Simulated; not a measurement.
**BPHCl (singlet): correlated methods under varied settings at a displaced geometry (v2)**

Aim: run BPHCl (singlet) at one geometry under a spread of methods and options, and see what each costs and gives.

Program: an electronic-structure code, Gaussian basis. Level of theory: the settings change from run to run. These are calculated values, not measurements.

9 further runs of the same task are left out: 4 that didn't finish, 5 set aside as unsound or not needed.

## (1) The geometry

The geometry is a PBE0/def2-TZVP stationary point (not a proven minimum) with its atoms shifted at random (size 0.100 Å).

4 atoms, charge 0, spin multiplicity 1.

Atoms are counted from 1 here; the program's logs count them from 0.

Bond lengths: Cl1–B2 1.688 Å, B2–P3 1.716 Å, P3–H4 1.445 Å. Angles: Cl1–B2–P3 171.7°, B2–P3–H4 58.6°.

As a file:

```
Cl    0.0646   -0.2570    1.9284
B    -0.1003   -0.3184    0.2501
P    -0.0237   -0.3287   -1.4643
H     0.0594    0.9041   -0.7142
```

## (2) BCCD on UHF/6-31G*

Contents of in.yaml:

```yaml
crystal:
  periodic: [false, false, false]
  atoms:
    - {symbol: Cl, position_ang: [0.064553, -0.257014, 1.928413]}
    - {symbol: B, position_ang: [-0.100274, -0.318386, 0.250059]}
    - {symbol: P, position_ang: [-0.023701, -0.328678, -1.464305]}
    - {symbol: H, position_ang: [0.059422, 0.904078, -0.714166]}
basis:
  gaussian: {orbitals: "6-31G*", fitting: {mean_field: def2-universal-jkfit}}
magnetization: {spin_polarized: true, initial_magnetization: 0}
correlation: {method: bccd, electrons: valence}
```

On the command line:

```sh
dft run in.yaml --threads 1 --pin off --events-out ev --progress --plain --max-ram 2393MiB
```

The program printed:

```text
Functional definition: HF
  name "HF"
  cite "Fock, Z. Phys. 61, 126 (1930) doi:10.1007/BF01340294"
  parent pbe
  exchange = exact_x
  correlation = 0
349 factors; integrals over basis functions are off by at most 8.1e-2 eV
mean field evaluation 1: about -22460.3328 eV, gradient 1.2e1 eV
mean field evaluation 2: about -22461.1951 eV, gradient 6.7e0 eV
mean field evaluation 4: about -22461.5042 eV, gradient 3.9e-1 eV
mean field evaluation 8: about -22460.3324 eV, gradient 1.2e1 eV
mean field evaluation 16: about -22461.4993 eV, gradient 2.4e-1 eV
mean field -22461.50762226 eV, -825.4451801613 hartree, gradient 1.7e-6 eV, S^2 0.000000; 2 other end points of the search recorded, 0 dependent functions left out
11 core orbitals not correlated: weight in the atoms' cores, before any rotation towards them, 1.000 or more for the frozen orbitals, at most 0.000 for the correlated occupied ones
reference -22461.50762226 eV, -825.4451801613 hartree; 8, 8 occupied and 36, 36 virtual orbitals, 349 factors
second order -8.60219455 eV of doubles, -0.00000000 eV of singles
cycle   1  -9.10091348 eV  change   -5.0e-1 eV  update   9.1e-2
cycle   2  -9.35095511 eV  change   -2.5e-1 eV  update   3.0e-2
cycle   3  -9.41819345 eV  change   -6.7e-2 eV  update   1.8e-2
cycle   4  -9.41782608 eV  change    3.7e-4 eV  update   5.6e-3
cycle   5  -9.41391066 eV  change    3.9e-3 eV  update   2.6e-3
cycle   6  -9.41333909 eV  change    5.7e-4 eV  update   9.3e-4
cycle   7  -9.41338100 eV  change   -4.2e-5 eV  update   3.9e-4
cycle   8  -9.41350303 eV  change   -1.2e-4 eV  update   1.2e-4
cycle   9  -9.41353165 eV  change   -2.9e-5 eV  update   3.1e-5
cycle  10  -9.41352524 eV  change    6.4e-6 eV  update   1.0e-5
Total energy: -22470.92114750 eV, -825.7911208332 hartree
```

It took 2 s on 1 thread of Arm Neoverse V1, shared host.

From the report: ⟨S²⟩ of the determinant 0.000 (pure singlet: 0.00); correlation -9.4135 eV; largest double amplitude 0.10.

## (3) CASSCF(2,2)/6-31G

in.yaml, as its differences from that of step 2:

```diff
@@ -8,4 +8,4 @@
 basis:
-  gaussian: {orbitals: "6-31G*", fitting: {mean_field: def2-universal-jkfit}}
-magnetization: {spin_polarized: true, initial_magnetization: 0}
-correlation: {method: bccd, electrons: valence}
+  gaussian: {orbitals: 6-31G}
+correlation: {active_space: {window: {electrons: 2, orbitals: 2}}}
+accuracy: high
```

Launched as before.

The program printed:

```text
Functional definition: HF
  name "HF"
  cite "Fock, Z. Phys. 61, 126 (1930) doi:10.1007/BF01340294"
  parent pbe
  exchange = exact_x
  correlation = 0
799 factors; integrals over basis functions are off by at most 3.6e-9 eV
mean field evaluation 1: about -22457.8344 eV, gradient 1.8e1 eV
mean field evaluation 2: about -22457.8443 eV, gradient 1.8e1 eV
mean field evaluation 4: about -22459.2302 eV, gradient 1.9e0 eV
mean field evaluation 8: about -22459.2636 eV, gradient 5.3e-4 eV
mean field -22459.26361710 eV, -825.3627144926 hartree, gradient 1.9e-8 eV, S^2 0.000000; 0 other end points of the search recorded, 0 dependent functions left out
reference -22459.26361710 eV, -825.3627144926 hartree; 19, 19 occupied and 18, 18 virtual orbitals, 799 factors
state -22459.76709927 eV, -825.3812171214 hartree
Total energy: -22459.76709927 eV, -825.3812171214 hartree
```

Wall time 1.2 s (1 thread of Arm Neoverse V1, shared host).

From the report: 4 determinants; active occupations 1.93, 0.07.

## (4) HF/cc-pVDZ

in.yaml, as its differences from that of step 3:

```diff
@@ -8,4 +8,5 @@
 basis:
-  gaussian: {orbitals: 6-31G}
-correlation: {active_space: {window: {electrons: 2, orbitals: 2}}}
-accuracy: high
+  gaussian: {orbitals: cc-pVDZ}
+magnetization: {spin_polarized: true, initial_magnetization: 0}
+hamiltonian: {xc: hf}
+output: {forces: true, orbitals: {seedname: orbitals}}
```

The command is unchanged.

The program printed:

```text
Functional definition: HF
  name "HF"
  cite "Fock, Z. Phys. 61, 126 (1930) doi:10.1007/BF01340294"
  parent pbe
  exchange = exact_x
  correlation = 0
562 factors; integrals over basis functions are off by at most 1.5e-3 eV
mean field evaluation 1: about -22461.8119 eV, gradient 9.9e0 eV
mean field evaluation 2: about -22461.8642 eV, gradient 1.0e1 eV
mean field evaluation 4: about -22462.7716 eV, gradient 1.6e0 eV
mean field evaluation 8: about -22462.8121 eV, gradient 1.4e-1 eV
mean field evaluation 16: about -22462.4617 eV, gradient 2.0e0 eV
mean field evaluation 32: about -22455.8800 eV, gradient 1.2e1 eV
mean field -22462.81246101 eV, -825.4931321011 hartree, gradient 2.5e-5 eV, S^2 0.000000; 0 other end points of the search recorded, 0 dependent functions left out
the calculation of the forces begins
reference -22462.81246101 eV, -825.4931321011 hartree; 19, 19 occupied and 36, 36 virtual orbitals, 562 factors
Total energy: -22462.81246101 eV, -825.4931321011 hartree
Atom 0 at     0.064553    -0.257014     1.928413 Å, force    -0.137920     0.116918     0.838679 eV/Å
Atom 1 at    -0.100274    -0.318386     0.250059 Å, force     0.320551    -0.544400    -1.080547 eV/Å
Atom 2 at    -0.023701    -0.328678    -1.464305 Å, force    -0.304764    -0.678950     0.043642 eV/Å
Atom 3 at     0.059422     0.904078    -0.714166 Å, force     0.122133     1.106432     0.198226 eV/Å
Dipole moment:     0.003953     0.060784     0.240144 e Å
```

Run time: 1.1 s. Hardware: 1 thread of Arm Neoverse V1, shared host.

From the report: ⟨S²⟩ of the determinant 0.000 (pure singlet: 0.00).

## (5) BCCD on UHF/cc-pVDZ

in.yaml, as its differences from that of step 4:

```diff
@@ -10,3 +10,3 @@
 magnetization: {spin_polarized: true, initial_magnetization: 0}
-hamiltonian: {xc: hf}
-output: {forces: true, orbitals: {seedname: orbitals}}
+correlation: {method: bccd, electrons: valence}
+accuracy: high
```

The command is unchanged.

The program printed:

```text
Functional definition: HF
  name "HF"
  cite "Fock, Z. Phys. 61, 126 (1930) doi:10.1007/BF01340294"
  parent pbe
  exchange = exact_x
  correlation = 0
1180 factors; integrals over basis functions are off by at most 4.1e-9 eV
mean field evaluation 1: about -22461.8227 eV, gradient 9.9e0 eV
mean field evaluation 2: about -22461.8674 eV, gradient 1.0e1 eV
mean field evaluation 4: about -22462.7723 eV, gradient 1.6e0 eV
mean field evaluation 8: about -22462.8121 eV, gradient 1.4e-1 eV
mean field evaluation 16: about -22462.5418 eV, gradient 5.0e0 eV
mean field evaluation 32: about -22462.8052 eV, gradient 2.4e-1 eV
mean field -22462.81249344 eV, -825.4931332926 hartree, gradient 7.8e-8 eV, S^2 0.000000; 2 other end points of the search recorded, 0 dependent functions left out
11 core orbitals not correlated: weight in the atoms' cores, before any rotation towards them, 1.000 or more for the frozen orbitals, at most 0.000 for the correlated occupied ones
reference -22462.81249344 eV, -825.4931332926 hartree; 8, 8 occupied and 36, 36 virtual orbitals, 1180 factors
second order -9.11574188 eV of doubles, -0.00000000 eV of singles
cycle   1  -9.60144506 eV  change   -4.9e-1 eV  update   8.6e-2
cycle   2  -9.83797801 eV  change   -2.4e-1 eV  update   2.8e-2
cycle   3  -9.89939408 eV  change   -6.1e-2 eV  update   1.6e-2
cycle   4  -9.89865904 eV  change    7.4e-4 eV  update   4.9e-3
cycle   5  -9.89501794 eV  change    3.6e-3 eV  update   2.2e-3
cycle   6  -9.89441511 eV  change    6.0e-4 eV  update   8.4e-4
cycle   7  -9.89438234 eV  change    3.3e-5 eV  update   3.6e-4
cycle   8  -9.89450150 eV  change   -1.2e-4 eV  update   1.1e-4
cycle   9  -9.89452873 eV  change   -2.7e-5 eV  update   3.0e-5
cycle  10  -9.89452272 eV  change    6.0e-6 eV  update   1.0e-5
cycle  11  -9.89452540 eV  change   -2.7e-6 eV  update   3.6e-6
cycle  12  -9.89452619 eV  change   -7.9e-7 eV  update   1.5e-6
cycle  13  -9.89452719 eV  change   -1.0e-6 eV  update   5.8e-7
cycle  14  -9.89452748 eV  change   -2.9e-7 eV  update   2.7e-7
cycle  15  -9.89452742 eV  change    6.0e-8 eV  update   1.2e-7
cycle  16  -9.89452735 eV  change    7.3e-8 eV  update   6.5e-8
cycle  17  -9.89452732 eV  change    2.3e-8 eV  update   4.0e-8
cycle  18  -9.89452735 eV  change   -2.4e-8 eV  update   2.6e-8
cycle  19  -9.89452785 eV  change   -5.0e-7 eV  update   1.3e-7
cycle  20  -9.89452785 eV  change    3.7e-9 eV  update   4.1e-8
cycle  21  -9.89452788 eV  change   -3.0e-8 eV  update   1.4e-8
cycle  22  -9.89452788 eV  change   4.3e-10 eV  update   6.3e-9
cycle  23  -9.89452788 eV  change    2.1e-9 eV  update   2.1e-9
cycle  24  -9.89452788 eV  change  -4.1e-10 eV  update  8.4e-10
Total energy: -22472.70702131 eV, -825.8567504853 hartree
```

Wall time 8 s (1 thread of Arm Neoverse V1, shared host); peak memory 0.3 GiB.

From the report: ⟨S²⟩ of the determinant 0.000 (pure singlet: 0.00); correlation -9.8945 eV; largest double amplitude 0.07.

## (6) The runs in one table

Where basis and cores are those of an earlier RCCSDT(Q)/cc-pVDZ run (-22473.1774 eV), and the state is the same kind, the miss against it is given.

```
              level  correlated  functions  energy (eV)  from RCCSDT(Q) (meV)   time
 BCCD on UHF/6-31G*     valence         55  -22470.9211                          2 s
  CASSCF(2,2)/6-31G                     37  -22459.7671                        1.2 s
         HF/cc-pVDZ                     55  -22462.8125               10365.0  1.1 s
BCCD on UHF/cc-pVDZ     valence         55  -22472.7070                 470.4    8 s
```

## (7) Summary of results

| quantity | value |
| --- | --- |
| runs | 4 |
| quickest | HF/cc-pVDZ, 1.1 s |
| slowest | BCCD on UHF/cc-pVDZ, 8 s |

**Reading.** Total energies in different bases, with other cores or another treatment of relativity can't be set against each other. BCCD on UHF/cc-pVDZ took 8 times as long as HF/cc-pVDZ; the jobs differ in more than the method. Hartree-Fock, CASSCF and CASCI lack dynamic correlation by design.
